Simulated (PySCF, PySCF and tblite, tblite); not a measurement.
# C4H11N: conformers and averaged spectra, part 3 of 4

PySCF and tblite. Atoms count from 0.

## 12. Couplings, conformer 3: B3LYP/6-31G*+pcJ-1

The job: settings as JSON, then the geometry in Å.

```
{"job": {"xc": "B3LYP", "basis": {"default": "6-31G*", "H": "pcJ-1"}, "nuclei": ["H", "F", "P", "Si", "B"], "kind": "j"}, "charge": 0, "multiplicity": 1}
C      1.808349    -0.148990     0.176977
N      0.848695    -0.131186    -0.909461
C     -0.558014    -0.017682    -0.544150
C     -1.001139    -1.237181     0.262352
C     -0.921987     1.279626     0.193188
H      1.799583     0.752407     0.806322
H      1.619742    -1.015400     0.807950
H      2.803590    -0.253542    -0.253624
H      1.083473     0.622882    -1.547816
H     -1.099032    -0.028523    -1.499780
H     -2.086411    -1.278870     0.303906
H     -0.622954    -1.191956     1.280489
H     -0.632447    -2.142824    -0.211226
H     -0.586236     2.147589    -0.372485
H     -1.999777     1.346110     0.317038
H     -0.463035     1.306485     1.178908
```

The log of the run:

```text
coarse grid: 12232 points
cycle   1  E = -213.7813243173  dE =  2.670e-01  |g| = 4.908e-01  |ddm| = 3.014e+00
cycle   2  E = -213.7546583971  dE =  2.667e-02  |g| = 5.946e-01  |ddm| = 1.080e+00
cycle   3  E = -213.8456065139  dE = -9.095e-02  |g| = 5.313e-02  |ddm| = 6.133e-01
cycle   4  E = -213.8460901894  dE = -4.837e-04  |g| = 2.421e-02  |ddm| = 6.209e-02
cycle   5  E = -213.8462148303  dE = -1.246e-04  |g| = 5.748e-03  |ddm| = 2.352e-02
cycle   6  E = -213.8462219986  dE = -7.168e-06  |g| = 1.131e-03  |ddm| = 6.041e-03
final grid: 114920 points
cycle   7  E = -213.8083046444  dE = -5.030e-05  |g| = 7.840e-03  |ddm| = 2.760e-02
cycle   8  E = -213.8082969067  dE =  7.738e-06  |g| = 9.544e-03  |ddm| = 1.544e-02
cycle   9  E = -213.8083208083  dE = -2.390e-05  |g| = 4.213e-04  |ddm| = 8.842e-03
cycle  10  E = -213.8083208427  dE = -3.446e-08  |g| = 1.747e-04  |ddm| = 5.362e-04
cycle  11  E = -213.8083208493  dE = -6.583e-09  |g| = 5.306e-05  |ddm| = 1.673e-04
cycle  12  E = -213.8083208499  dE = -6.231e-10  |g| = 1.048e-05  |ddm| = 5.491e-05
converged SCF energy = -213.8083208499

Indirect spin-spin couplings (Hz)
  i      j    bonds     total        FC       PSO       DSO        SD
  5 H    6 H    2     -9.923    -9.425     1.856    -2.354         -
  5 H    7 H    2    -11.440   -10.916     1.973    -2.497         -
  5 H    8 H    3      1.524     1.775     0.624    -0.874         -
  5 H    9 H    4     -1.036    -0.446     1.229    -1.819         -
  5 H   10 H    5     -0.506    -0.124     0.870    -1.252         -
  5 H   12 H    5     -0.365     0.006     0.841    -1.213         -
  5 H   14 H    5     -0.552    -0.245     0.720    -1.027         -
  5 H   15 H    5      0.493    -0.185    -1.712     2.391         -
  6 H    7 H    2    -15.350   -14.804     1.959    -2.505         -
  6 H    8 H    3     15.136    16.270     2.499    -3.632         -
  6 H    9 H    4     -0.952    -0.369     1.214    -1.797         -
  6 H   10 H    5     -0.440    -0.128     0.766    -1.079         -
  6 H   11 H    5      0.651    -0.083    -1.752     2.487         -
  6 H   12 H    5      0.294    -0.047    -0.822     1.162         -
  6 H   13 H    5     -0.384     0.006     0.867    -1.257         -
  6 H   14 H    5     -0.408    -0.051     0.802    -1.160         -
  7 H    8 H    3      3.485     3.539     0.399    -0.454         -
  7 H    9 H    4     -0.883    -0.366     1.306    -1.823         -
  7 H   10 H    5     -0.608    -0.125     1.117    -1.599         -
  7 H   11 H    5     -0.271     0.056     0.739    -1.066         -
  7 H   12 H    5     -0.237     0.018     0.527    -0.783         -
  7 H   13 H    5     -0.214     0.080     0.629    -0.924         -
  7 H   14 H    5     -0.641    -0.160     1.105    -1.587         -
  7 H   15 H    5     -0.377    -0.054     0.717    -1.040         -
  8 H    9 H    3      3.553     3.442     0.106     0.005         -
  8 H   10 H    4      1.044     1.658     1.469    -2.083         -
  8 H   11 H    4     -1.331    -0.647     1.528    -2.213         -
  8 H   12 H    4     -0.533     0.078     1.351    -1.962         -
  8 H   13 H    4      0.159    -0.267    -1.026     1.453         -
  8 H   14 H    4     -1.035    -0.563     1.099    -1.571         -
  8 H   15 H    4     -0.510    -0.155     0.665    -1.020         -
  9 H   10 H    3      5.761     5.714     0.065    -0.018         -
  9 H   11 H    3     12.684    13.606     1.850    -2.772         -
  9 H   12 H    3      2.179     2.309     0.386    -0.516         -
  9 H   13 H    3      3.204     3.285     0.312    -0.393         -
  9 H   14 H    3      3.423     3.430     0.178    -0.185         -
  9 H   15 H    3     12.691    13.615     1.845    -2.769         -
 10 H   11 H    2    -14.099   -13.665     2.048    -2.482         -
 10 H   12 H    2    -14.179   -13.669     2.114    -2.623         -
 10 H   13 H    4     -0.365     0.116     1.092    -1.574         -
 10 H   14 H    4      0.587     0.278    -0.752     1.060         -
 10 H   15 H    4     -0.440    -0.223     0.481    -0.697         -
 11 H   12 H    2    -12.872   -12.411     2.013    -2.474         -
 11 H   13 H    4     -0.499    -0.012     1.085    -1.573         -
 11 H   14 H    4     -0.351    -0.223     0.274    -0.402         -
 11 H   15 H    4      0.154    -0.297    -1.085     1.536         -
 12 H   13 H    4      3.089     3.630     1.323    -1.864         -
 12 H   15 H    4     -0.615    -0.152     1.062    -1.526         -
 13 H   14 H    2    -14.069   -13.596     2.112    -2.585         -
 13 H   15 H    2    -12.720   -12.276     2.020    -2.464         -
 14 H   15 H    2    -14.049   -13.609     2.045    -2.486         -
```

Wall time 28 s (1 thread of Arm Neoverse V1, shared host); peak memory 0.8 GiB.

This run: HOMO -5.73 eV, LUMO 1.17 eV; dipole 0.86 D.

## 13. Boltzmann average: properties at PBE0/pcSseg-1 in chloroform

The job: settings as JSON, then the geometry in Å.

```
{"job": {"study": "conf", "smiles": "CNC(C)C", "search": {"seed": 1145, "n_embed": 60, "ff_keep": 14, "window": 3.0, "nmax": 10, "temps": [180, 230, 298.15, 330, 400], "t_ref": 298.15, "order": 0.002}, "level": {"nmr": {"xc": "PBE0", "basis": "pcSseg-1", "solvent": "chloroform"}, "sp": {"xc": "r2SCAN", "basis": "def2-TZVP", "solvent": "chloroform"}, "j": {"xc": "B3LYP", "basis": {"default": "6-31G*", "H": "pcJ-1"}, "nuclei": ["H", "F", "P", "Si", "B"]}}, "kind": "conf"}, "charge": 0, "multiplicity": 1}
C      1.979650    -0.489192     0.095622
N      0.925184     0.502374     0.109484
C     -0.418954    -0.045378     0.240596
C     -1.375933     1.088169     0.599928
C     -0.846457    -0.696344    -1.074693
H      1.927284    -1.193123     0.942253
H      1.925514    -1.062459    -0.829033
H      2.941625     0.019367     0.124289
H      1.089836     1.150302     0.874245
H     -0.459694    -0.812536     1.040991
H     -2.395051     0.716669     0.669089
H     -1.332551     1.859143    -0.165185
H     -1.106520     1.532918     1.556389
H     -0.246442    -1.576063    -1.289719
H     -1.888706    -0.999966    -1.018472
H     -0.726382     0.015063    -1.887194
```

The log of the run:

```text
conformer  sym    E(xTB)   E(DFT)   G(298.15 K)  weight  dipole/D
    1     C1      0.000    0.729    0.759   0.2125    1.094
    2     C1      0.998    0.000    0.000   0.7658    1.180
    3     C1      1.291    1.817    2.112   0.0217    1.133

mean shielding (ppm) by class
class atoms           180 K      230 K   298.15 K      330 K      400 K
  0 C  0            149.675    149.767    149.929    150.011    150.196
  1 N  1             207.21    207.392    207.641    207.752    207.978
  2 C  2            132.095    132.142    132.221    132.261    132.347
  3 C  3,4          162.333    162.385    162.461    162.497    162.572
  4 H  5,6,7         29.084     29.082     29.082     29.082     29.083
  5 H  8             31.247     31.298     31.354     31.376     31.412
  6 H  9             29.103     29.107     29.107     29.106     29.101
  7 H  10,11,12       30.65      30.65     30.648     30.647     30.646
```

Run time: 3.5 min. Hardware: 1 thread of Arm Neoverse V1, shared host. This counts the runs that the step sums up.

The search (ETKDG and KDG, MMFF94s, GFN2-xTB) embedded 60 structures, kept 3 distinct ones after the force field and 3 after xTB; 3 were carried on (window 3.0 kcal/mol at the search's own energies). Energies: r2SCAN/def2-TZVP in chloroform with D3(BJ).

The conformers at 298 K:

```csv
no.,group,mirror pair,ΔE xTB,ΔE DFT,ΔG,weight (%),μ (D),C0–N1–C2–C3 (°),"A, B, C (GHz)"
1,C1,yes,0.00,0.73,0.76,21.3,1.09,69,"7.52, 3.59, 2.72"
2,C1,yes,1.00,0.00,0.00,76.6,1.18,166,"7.58, 3.64, 2.73"
3,C1,yes,1.29,1.82,2.11,2.2,1.13,-64,"6.33, 4.01, 3.19"
```

Energies in kcal/mol. ΔG holds xTB vibrations and rotation, symmetry numbers and mirror pairs.

Weights (%) by temperature:

```csv
no.,180 K,230 K,298 K,330 K,400 K
2,89.5,83.6,76.6,73.7,68.3
1,10.2,15.5,21.3,23.4,27.1
3,0.3,0.9,2.2,2.9,4.6
```

Other ways of weighting, at the same temperature:

```csv
scheme,2,1,3,mean μ (D)
DFT free energy,77,21,2,1.16
"DFT energy, symmetry counted",75,22,3,1.16
DFT energy alone,75,22,3,1.16
"xTB energy, symmetry counted",14,77,9,1.11
xTB free energy,15,79,6,1.11
lowest conformer only,100,0,0,1.18
equal weights,33,33,33,1.14
conformers found from three starts alone,78,22,0,1.16
```

Shifts against references run at the same level (¹³C TMS 187.6, ¹⁵N NH3 269.8, ¹H TMS 31.70 ppm of shielding), by class of atoms, at 298 K:

```csv
atoms,environment,no. 2,no. 1,no. 3,average,measured
C2,sp3 CH bonded to N,55.6,55.1,51.5,55.4,50.5
C0,methyl carbon bonded to N,38.0,37.3,28.9,37.7,–
"C3, C4",methyl carbon,25.3,24.7,22.3,25.1,22.5
"H5, H6, H7",hydrogen on a methyl carbon bonded to N,2.61,2.65,2.45,2.62,–
H9,hydrogen on an sp3 CH bonded to N,2.61,2.48,3.15,2.59,–
"H10, H11, H12 and 3 more",hydrogen on a methyl carbon,1.05,1.05,1.13,1.05,–
H8,hydrogen on an amine nitrogen,0.55,-0.42,0.50,0.34,–
N1,amine nitrogen,62.9,60.3,55.5,62.2,–
```

Measured: solution, not stated per compound (mostly CDCl3 or CCl4); Pretsch, Buehlmann, Badertscher, Structure Determination of Organic Compounds, 4th ed. (2009).

Couplings (Hz, B3LYP/6-31G*+pcJ-1; one pair named for each class), from conformers that hold 100 % of the weight:

```csv
pair,bonds,no. 2,no. 1,no. 3,average
H10–H11,2,-13.6,-13.6,-13.7,-13.6
H5–H6,2,-12.2,-12.2,-12.2,-12.2
H5–H8,3,7.0,6.3,6.7,6.8
H9–H10,3,6.0,6.2,6.7,6.1
H8–H9,3,0.1,12.5,3.5,2.8
```

Effective distances for nuclear Overhauser effects, ⟨r⁻⁶⟩^(−1/6) over all pairs of two classes (Å): H5···H8 2.49; H8···H9 2.55; H9···H10 2.60; H5···H9 2.76; H8···H10 2.89; H5···H10 3.41.

## 14. Shieldings, conformer 1: WP04/pcSseg-1 in tetrahydrofuran

The job: settings as JSON, then the geometry in Å.

```
{"job": {"xc": "WP04", "basis": "pcSseg-1", "solvent": "tetrahydrofuran", "kind": "nmr", "pop": false}, "charge": 0, "multiplicity": 1}
C     -1.978164     0.201008    -0.421788
N     -0.918114    -0.589008     0.164816
C      0.434169    -0.131488    -0.107944
C      0.799914     1.193996     0.574594
C      1.403817    -1.231215     0.321795
H     -1.825730     0.240215    -1.500731
H     -2.927874    -0.295514    -0.225204
H     -2.044397     1.232281    -0.044660
H     -1.055004    -0.663665     1.168670
H      0.505979    -0.000931    -1.195037
H      1.824378     1.468534     0.336940
H      0.709745     1.096794     1.655735
H      0.146350     1.997199     0.241846
H      1.122995    -2.171989    -0.142738
H      2.419500    -0.979871     0.028261
H      1.374838    -1.357402     1.402011
```

The log of the run:

```text
coarse grid: 12232 points
cycle   1  E = -219.1606241096  dE =  1.952e-01  |g| = 7.040e-01  |ddm| = 3.318e+00
cycle   2  E = -219.0918763048  dE =  6.875e-02  |g| = 8.789e-01  |ddm| = 1.365e+00
cycle   3  E = -219.2838407014  dE = -1.920e-01  |g| = 8.508e-02  |ddm| = 8.436e-01
cycle   4  E = -219.2850892921  dE = -1.249e-03  |g| = 3.413e-02  |ddm| = 7.854e-02
cycle   5  E = -219.2853310724  dE = -2.418e-04  |g| = 5.037e-03  |ddm| = 2.539e-02
cycle   6  E = -219.2853358650  dE = -4.793e-06  |g| = 1.664e-03  |ddm| = 4.961e-03
final grid: 114920 points
cycle   7  E = -219.3297742110  dE = -6.700e-05  |g| = 1.013e-02  |ddm| = 3.676e-02
cycle   8  E = -219.3297603863  dE =  1.382e-05  |g| = 1.249e-02  |ddm| = 1.853e-02
cycle   9  E = -219.3298006530  dE = -4.027e-05  |g| = 5.566e-04  |ddm| = 1.044e-02
cycle  10  E = -219.3298007046  dE = -5.160e-08  |g| = 2.840e-04  |ddm| = 5.963e-04
cycle  11  E = -219.3298007225  dE = -1.788e-08  |g| = 4.391e-05  |ddm| = 2.050e-04
cycle  12  E = -219.3298007228  dE = -2.971e-10  |g| = 2.207e-05  |ddm| = 4.675e-05
converged SCF energy = -219.3298007228

GIAO shielding tensors (ppm)
atom      isotropic    diamagn.    paramagn.     s11        s22        s33       span
  0 C      136.959     245.484    -108.524    118.445    121.000    171.434     52.989
  1 N      194.847     323.807    -128.960    156.375    189.248    238.919     82.544
  2 C      118.015     246.256    -128.240    101.863    108.419    143.764     41.901
  3 C      153.516     250.551     -97.035    131.126    154.632    174.791     43.665
  4 C      147.841     248.184    -100.344    126.789    142.025    174.707     47.918
  5 H       29.853      30.760      -0.907     26.206     27.687     35.666      9.460
  6 H       29.359      28.642       0.717     25.074     27.178     35.823     10.749
  7 H       29.181      30.878      -1.697     24.495     27.998     35.051     10.556
  8 H       31.959      35.638      -3.679     24.370     32.393     39.114     14.744
  9 H       29.558      33.828      -4.270     27.146     28.416     33.111      5.965
 10 H       31.051      31.205      -0.153     27.211     28.854     37.089      9.878
 11 H       31.574      32.402      -0.828     28.957     29.408     36.357      7.400
 12 H       30.213      32.419      -2.206     25.770     29.562     35.308      9.538
 13 H       30.790      30.680       0.110     27.147     28.739     36.485      9.337
 14 H       30.892      30.216       0.676     27.017     28.736     36.925      9.909
 15 H       31.120      31.440      -0.320     28.377     29.510     35.473      7.097
```

Wall time 14 s (1 thread of Arm Neoverse V1, shared host); peak memory 0.83 GiB.

This run: HOMO -7.31 eV, LUMO 0.15 eV; dipole 1.24 D.

## 15. Single-point energy, conformer 1: BHandHLYP/cc-pVDZ in tetrahydrofuran

The job, as its differences from that of step 14:

```diff
@@ -1,2 +1,2 @@
-{"job": {"xc": "WP04", "basis": "pcSseg-1", "solvent": "tetrahydrofuran", "kind": "nmr", "pop": false}, "charge": 0, "multiplicity": 1}
+{"job": {"xc": "BHandHLYP", "basis": "cc-pVDZ", "solvent": "tetrahydrofuran", "kind": "sp"}, "charge": 0, "multiplicity": 1}
 C     -1.978164     0.201008    -0.421788
```

The log of the run:

```text
coarse grid: 12232 points
cycle   1  E = -213.6185668895  dE =  4.796e-01  |g| = 3.237e-01  |ddm| = 6.564e+00
cycle   2  E = -213.6368873666  dE = -1.832e-02  |g| = 2.165e-01  |ddm| = 1.015e+00
cycle   3  E = -213.6476856829  dE = -1.080e-02  |g| = 4.023e-02  |ddm| = 4.132e-01
cycle   4  E = -213.6480166250  dE = -3.309e-04  |g| = 1.495e-02  |ddm| = 7.672e-02
cycle   5  E = -213.6480667491  dE = -5.012e-05  |g| = 2.644e-03  |ddm| = 2.622e-02
cycle   6  E = -213.6480684814  dE = -1.732e-06  |g| = 3.454e-04  |ddm| = 4.732e-03
final grid: 114920 points
cycle   7  E = -213.6605638435  dE = -1.428e-05  |g| = 3.138e-03  |ddm| = 2.724e-02
cycle   8  E = -213.6605648384  dE = -9.948e-07  |g| = 2.529e-03  |ddm| = 1.133e-02
cycle   9  E = -213.6605664913  dE = -1.653e-06  |g| = 1.537e-04  |ddm| = 4.765e-03
cycle  10  E = -213.6605664965  dE = -5.195e-09  |g| = 9.207e-05  |ddm| = 4.200e-04
cycle  11  E = -213.6605664986  dE = -2.148e-09  |g| = 1.249e-05  |ddm| = 1.684e-04
cycle  12  E = -213.6605664987  dE = -6.116e-11  |g| = 5.222e-06  |ddm| = 3.611e-05
converged SCF energy = -213.6605664987
```

Run time: 5.6 s. Hardware: 1 thread of Arm Neoverse V1, shared host; peak memory 0.68 GiB.

This run: HOMO -7.40 eV, LUMO 2.77 eV; dipole 1.06 D.

(Continued in part 4 of 4.)
